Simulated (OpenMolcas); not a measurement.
# NH (imidogen): a chain of runs

Aim: the energy (UHF/6-31G*), then a single-point energy (CASSCF(4,4)/6-31G*), then a single-point energy (CASPT2(4,4)/6-31G*), then a single-point energy (SC-NEVPT2(4,4)/6-31G*), then a single-point energy (MRCI(4,4)/6-31G*) of NH (imidogen). 

The calculation is run with OpenMolcas 26.06.

**Experimental background.**

Q: What is the bond length?
A: The isotope-independent Born–Oppenheimer equilibrium distance is 103.606721 ± 0.000013 pm, derived from a Dunham analysis of rotational and ro-vibrational data for NH, ¹⁵NH, ND and ¹⁵ND [1].

Q: What are the rotational constants of ¹⁵ND?
A: Millimetre and submillimetre-wave spectroscopy of a discharge in ¹⁵N₂, D₂ and argon, in a cell cooled by liquid nitrogen, gives B₀ = 261083.4809 ± 0.0096 MHz and B₁ = 253597.797 ± 0.024 MHz, with 1σ statistical errors [1]. Zero-point motion places B₀ about 1.4 % below the equilibrium constant, as half the step from B₀ to B₁ shows.

Q: How large is the spin-spin splitting?
A: For ¹⁵ND in v = 0, the same spectra give the electron spin-spin parameter λ₀ = 27544.852 ± 0.022 MHz [1]; the zero-field splitting D is 2λ.

Q: What are the hyperfine constants?
A: In v = 0 of ¹⁵ND, the Fermi contact constants b_F are −26.519 ± 0.020 MHz for ¹⁵N and −10.062 ± 0.021 MHz for D, and the dipolar constants c are 95.154 ± 0.056 MHz and 14.236 ± 0.078 MHz [1]. The deuterium quadrupole coupling eQq is 0.271 ± 0.093 MHz [1], so its 1σ error is about a third of the value.

Q: Where does NH emit?
A: A peak at 336.0 nm in the optical emission of an Ar/H₂/N₂ hollow cathode discharge is attributed, with reference to earlier work, to the A ³Π–X ³Σ⁻ band [2]. It is the position of an emission band, not a vertical excitation energy.

Sources

[1] "The rotational spectrum of $^{15}$ND. Isotopic-independent Dunham-type analysis of the imidogen radical" (2018, arXiv:1811.02370)
[2] "Generation of Ammonia in a Pulsed Hollow Cathode Discharge Operated in an Ar/H2/N2 Gas Mixture Detected by Fourier Transform Infrared" (2024, doi:10.1021/acssuschemeng.4c08054)

The runs below aren't set against these values.

## (1) The molecule

The species is NH (2 atoms), meant as a triplet with charge 0. SMILES: `[NH]`. The N1–H2 distance was set to 2.072 Å, away from the relaxed value.

## (2) A single-point energy at UHF/6-31G(d) (spherical functions) (run 1)

File step1.input:

```
&GATEWAY
BasLib=$CurrDir
Coord
2
angstrom
N        0.000000       0.000000      -1.036190
H        0.000000       0.000000       1.036210
Basis=6-31Gs
Group=NoSym
&SEWARD
&SCF
UHF
Spin=3
Scramble=0.25
PrOrbitals=1 1
```

The basis set 6-31G* is read from a file made from the Basis Set Exchange's data (not shown).

Command:

```sh
$ export MOLCAS_MEM=1860
$ pymolcas step1.input > step1.log
```

Standard output, cut to the lines that bear on the results:

```text
--- Start Module: gateway ---
[...]
--- Stop Module: gateway /rc=_RC_ALL_IS_WELL_ ---
--- Start Module: seward ---
[...]
      Basis functions           16
--- Stop Module: seward /rc=_RC_ALL_IS_WELL_ ---
--- Start Module: scf ---
[...]
       Convergence after  14 Iterations
[...]
::    Total SCF energy                                -54.8833924542
[...]
      Total spin, S                                     1.2762481030
[...]
      Total electronic charge=    8.000000
      Total            charge=   -0.000000
[...]
      Dipole Moment (debye):
      Origin of the operator (angstrom)=    0.0000    0.0000   -0.8970
                   X= -1.6006E-08               Y= -6.7989E-07               Z=  6.8014E-02           Total=  6.8014E-02
      Quadrupole Moment (debye*angstrom):
[...]
--- Stop Module: scf /rc=_RC_ALL_IS_WELL_ ---
[...]
```

Run time: 1.5 s. Hardware: 1 thread of Arm Neoverse V2, shared host; peak memory 0.37 GiB.

## (3) The energy at CASSCF(4,4)/6-31G(d) (spherical functions) (run 2)

File step2.inp:

```
* HN CASSCF
&GATEWAY
BASLIB=$CurrDir
COORD
2
angstrom
N        0.000000       0.000000      -1.036190
H        0.000000       0.000000       1.036210
BASIS=6-31Gs
GROUP=NoSym
&SEWARD
&RASSCF
FILEORB=$CurrDir/step1.UnaOrb
SPIN=3
NACTEL=4 0 0
INACTIVE=2
RAS2=4
ORBLISTING=Nothing
```

The basis set 6-31G* is read from a file made from the Basis Set Exchange's data (not shown).

Command:

```sh
$ export MOLCAS_MEM=1860
$ pymolcas step2.inp > step2.log
```

Standard output, cut to the lines that bear on the results:

```text
--- Start Module: gateway ---
[...]
--- Stop Module: gateway /rc=_RC_ALL_IS_WELL_ ---
--- Start Module: seward ---
[...]
      Basis functions           16
--- Stop Module: seward /rc=_RC_ALL_IS_WELL_ ---
--- Start Module: rasscf ---
[...]
      Number of active orbitals                  4
[...]
      Spin quantum number                      1.0
[...]
      Active orbitals                            4
[...]
      Number of CSFs                            15
[...]
      Number of root(s) required                 1
[...]
      Convergence after  8 iterations
[...]
      printout of CI-coefficients larger than  0.05 for root  1
      energy=     -54.888217
      conf/sym  1111     Coeff  Weight
             1  2uu0  -0.79859 0.63775
             6  uduu   0.30157 0.09094
             9  uudu  -0.17411 0.03031
            10  uuud  -0.24623 0.06063
            15  0uu2   0.42469 0.18036
      Natural orbitals and occupation numbers for root  1
      sym 1:   1.457384   1.000000   1.000000   0.542616
      ************************************************************************************************************************
      *                                                    Final results                                                     *
[...]
::    RASSCF root number  1 Total energy:    -54.88821651
[...]
      Total electronic charge=    8.000000
      Total            charge=   -0.000000
[...]
      Dipole Moment (debye):
      Origin of the operator (angstrom)=    0.0000    0.0000   -0.8970
                   X=  1.3705E-08               Y=  3.2398E-07               Z=  1.5146E-01           Total=  1.5146E-01
      Quadrupole Moment (debye*angstrom):
[...]
--- Stop Module: rasscf /rc=_RC_ALL_IS_WELL_ ---
[...]
```

Run time: 1.5 s. Hardware: 1 thread of Arm Neoverse V2, shared host; peak memory 0.37 GiB.

## (4) The energy at CASPT2(4,4)/6-31G(d) (spherical functions) (run 3)

File step3.input:

```
>>> EXPORT MOLCAS_PRINT=2

&gateway
  baslib
  $CurrDir
  coord
  2
  angstrom
  N        0.000000       0.000000      -1.036190
  H        0.000000       0.000000       1.036210
  basis
  6-31Gs
  group
  NoSym

&seward

&rasscf
  fileorb
  $CurrDir/step2.RasOrb
  spin
  3
  nactel
  4 0 0
  inactive
  2
  ras2
  4
  orblisting
  Nothing

&caspt2
  imaginary
  0.1
  frozen
  1
```

The basis set 6-31G* is read from a file made from the Basis Set Exchange's data (not shown).

Command:

```sh
$ export MOLCAS_MEM=1860
$ pymolcas step3.input > step3.log
```

Standard output, cut to the lines that bear on the results:

```text
--- Start Module: gateway ---
[...]
--- Stop Module: gateway /rc=_RC_ALL_IS_WELL_ ---
[...]
      Basis functions           16
[...]
--- Start Module: rasscf ---
[...]
      Number of active orbitals                  4
[...]
      Spin quantum number                      1.0
[...]
      Active orbitals                            4
[...]
      Number of CSFs                            15
[...]
      Number of root(s) required                 1
[...]
      Convergence after  4 iterations
[...]
      printout of CI-coefficients larger than  0.05 for root  1
      energy=     -54.888217
      conf/sym  1111     Coeff  Weight
             1  2uu0  -0.79859 0.63775
             6  uduu   0.30157 0.09094
             9  uudu  -0.17411 0.03031
            10  uuud  -0.24623 0.06063
            15  0uu2   0.42469 0.18036
      Natural orbitals and occupation numbers for root  1
      sym 1:   1.457385   1.000000   1.000000   0.542615
      ************************************************************************************************************************
      *                                                    Final results                                                     *
[...]
::    RASSCF root number  1 Total energy:    -54.88821651
[...]
      Total electronic charge=    8.000000
      Total            charge=   -0.000000
[...]
      Dipole Moment (debye):
      Origin of the operator (angstrom)=    0.0000    0.0000   -0.8970
                   X=  2.0056E-09               Y=  4.9116E-08               Z=  1.5146E-01           Total=  1.5146E-01
      Quadrupole Moment (debye*angstrom):
[...]
--- Stop Module: rasscf /rc=_RC_ALL_IS_WELL_ ---
--- Start Module: caspt2 ---
[...]
 ###    WARNING: User changed nr of frozen orbitals.                         ###
 ###############################################################################
[...]
      E2 (Variational):          -0.0797232420
      Total energy:             -54.9679397563
[...]
      Reference weight:           0.97520
[...]
::    CASPT2 Root  1     Total energy:    -54.96793976
[...]
--- Stop Module: caspt2 /rc=_RC_ALL_IS_WELL_ ---
[...]
```

Run time: 1.5 s. Hardware: 1 thread of Arm Neoverse V2, shared host; peak memory 0.36 GiB.

## (5) A single-point energy at SC-NEVPT2(4,4)/6-31G(d) (spherical functions) (run 4)

File step4.inp:

```
&GATEWAY
  BASLIB=$CurrDir
  COORD
  2
  angstrom
  N        0.000000       0.000000      -1.036190
  H        0.000000       0.000000       1.036210
  BASIS=6-31Gs
  GROUP=NoSym

&SEWARD

&RASSCF
  FILEORB=$CurrDir/step2.RasOrb
  SPIN=3
  NACTEL=4 0 0
  INACTIVE=2
  RAS2=4
  ORBLISTING=Nothing

&CASPT2
  SC-NEVPT2
  FROZEN=1
```

The basis set 6-31G* is read from a file made from the Basis Set Exchange's data (not shown).

Command:

```sh
$ export MOLCAS_MEM=1860
$ pymolcas step4.inp > step4.log
```

Standard output, cut to the lines that bear on the results:

```text
--- Start Module: gateway ---
[...]
--- Stop Module: gateway /rc=_RC_ALL_IS_WELL_ ---
[...]
      Basis functions           16
[...]
--- Start Module: rasscf ---
[...]
      Number of active orbitals                  4
[...]
      Spin quantum number                      1.0
[...]
      Active orbitals                            4
[...]
      Number of CSFs                            15
[...]
      Number of root(s) required                 1
[...]
      Convergence after  4 iterations
[...]
      printout of CI-coefficients larger than  0.05 for root  1
      energy=     -54.888217
      conf/sym  1111     Coeff  Weight
             1  2uu0  -0.79859 0.63775
             6  uduu   0.30157 0.09094
             9  uudu  -0.17411 0.03031
            10  uuud  -0.24623 0.06063
            15  0uu2   0.42469 0.18036
      Natural orbitals and occupation numbers for root  1
      sym 1:   1.457385   1.000000   1.000000   0.542615
      ************************************************************************************************************************
      *                                                    Final results                                                     *
[...]
::    RASSCF root number  1 Total energy:    -54.88821651
[...]
      Total electronic charge=    8.000000
      Total            charge=   -0.000000
[...]
      Dipole Moment (debye):
      Origin of the operator (angstrom)=    0.0000    0.0000   -0.8970
                   X=  2.0056E-09               Y=  4.9116E-08               Z=  1.5146E-01           Total=  1.5146E-01
      Quadrupole Moment (debye*angstrom):
[...]
--- Stop Module: rasscf /rc=_RC_ALL_IS_WELL_ ---
--- Start Module: caspt2 ---
[...]
 ###    WARNING: User changed nr of frozen orbitals.                         ###
 ###############################################################################
[...]
      E2 (Variational):          -0.0759102697
[...]
      E2 (Variational):          -0.0758040499
      Total energy:             -54.9640205643
[...]
      Reference weight:           0.97783
[...]
::    SC-NEVPT2 Root  1     Total energy:    -54.96402056
[...]
--- Stop Module: caspt2 /rc=_RC_ALL_IS_WELL_ ---
[...]
```

Wall time 1.5 s (1 thread of Arm Neoverse V2, shared host); peak memory 0.37 GiB.

## (6) The energy at MRCI(4,4)/6-31G(d) (spherical functions) (run 5)

File step5.inp:

```
* HN MRCI

&gateway
 baslib=$CurrDir
 coord
 2
 angstrom
 N        0.000000       0.000000      -1.036190
 H        0.000000       0.000000       1.036210
 basis=6-31Gs
 group=NoSym

&seward

&rasscf
 fileorb=$CurrDir/step2.RasOrb
 spin=3
 nactel=4 0 0
 inactive=2
 ras2=4
 orblisting=Nothing

&motra
 lumorb
 frozen=1

&guga
 electrons=6
 spin=3
 inactive=1
 active=4
 ciall=1

&mrci
 sdci
```

The basis set 6-31G* is read from a file made from the Basis Set Exchange's data (not shown).

Command:

```sh
$ export MOLCAS_MEM=1860
$ pymolcas step5.inp > step5.log
```

Standard output, cut to the lines that bear on the results:

```text
--- Start Module: gateway ---
[...]
--- Stop Module: gateway /rc=_RC_ALL_IS_WELL_ ---
[...]
      Basis functions           16
[...]
      Number of active orbitals                  4
[...]
      Spin quantum number                      1.0
[...]
      Active orbitals                            4
[...]
      Number of CSFs                            15
[...]
      Number of root(s) required                 1
[...]
      Convergence after  4 iterations
[...]
      printout of CI-coefficients larger than  0.05 for root  1
      energy=     -54.888217
      conf/sym  1111     Coeff  Weight
             1  2uu0  -0.79859 0.63775
             6  uduu   0.30157 0.09094
             9  uudu  -0.17411 0.03031
            10  uuud  -0.24623 0.06063
            15  0uu2   0.42469 0.18036
      Natural orbitals and occupation numbers for root  1
      sym 1:   1.457385   1.000000   1.000000   0.542615
      ************************************************************************************************************************
      *                                                    Final results                                                     *
[...]
::    RASSCF root number  1 Total energy:    -54.88821651
[...]
      Dipole Moment (debye):
      Origin of the operator (angstrom)=    0.0000    0.0000   -0.8970
                   X=  2.0056E-09               Y=  4.9116E-08               Z=  1.5146E-01           Total=  1.5146E-01
      Quadrupole Moment (debye*angstrom):
[...]
      *** WARNING: Default frozen orbitals is overwritten by user input.
      *** Default values:   1
[...]
--- Start Module: guga ---
[...]
--- Stop Module: guga /rc=_RC_ALL_IS_WELL_ ---
--- Start Module: mrci ---
[...]
       (But an ACPF correction will be computed)
       USE THE DEFAULT ACPF G-VALUE GFAC=  0.33333333333333331
[...]
                      CI ENERGY:   -54.97926490
[...]
                ACPF CORRECTION:    -0.00198586
[...]
      Total electronic charge=    8.000000
      Total            charge=    0.000000
[...]
     ACPF CORRECTION:     -0.00198586
[...]
  CI State   1     Total energy:    -54.97926490     QDav:     -0.00301163     QACPF:     -0.00198586
[...]
--- Stop Module: mrci /rc=_RC_ALL_IS_WELL_ ---
[...]
```

Run time: 1.6 s. Hardware: 1 thread of Arm Neoverse V2, shared host; peak memory 0.37 GiB.

## (7) What came out

| quantity | value |
| --- | --- |
| run 1, UHF/6-31G*: total energy | -54.88339 Eh |
| run 1, UHF/6-31G*: dipole moment | 0.07 D |
| run 1, UHF/6-31G*: HOMO energy (highest over α and β) | -13.27 eV |
| run 1, UHF/6-31G*: LUMO energy (lowest over α and β) | 3.02 eV |
| run 1, UHF/6-31G*: ⟨S²⟩ | 2.905 |
| run 2, CASSCF(4,4)/6-31G*: total energy | -54.88822 Eh |
| run 2, CASSCF(4,4)/6-31G*: dipole moment (CASSCF density) | 0.15 D |
| run 3, CASPT2(4,4)/6-31G*: total energy | -54.96794 Eh |
| run 3, CASPT2(4,4)/6-31G*: dipole moment (CASSCF density) | 0.15 D |
| run 4, SC-NEVPT2(4,4)/6-31G*: total energy | -54.96402 Eh |
| run 4, SC-NEVPT2(4,4)/6-31G*: dipole moment (CASSCF density) | 0.15 D |
| run 5, MRCI(4,4)/6-31G*: total energy | -54.97926 Eh |
| run 5, MRCI(4,4)/6-31G*: dipole moment (CASSCF density) | 0.15 D |

⟨S²⟩ (run 1, UHF/6-31G*) is 2.91 where a pure triplet has 2.00: the reference is spin-contaminated.
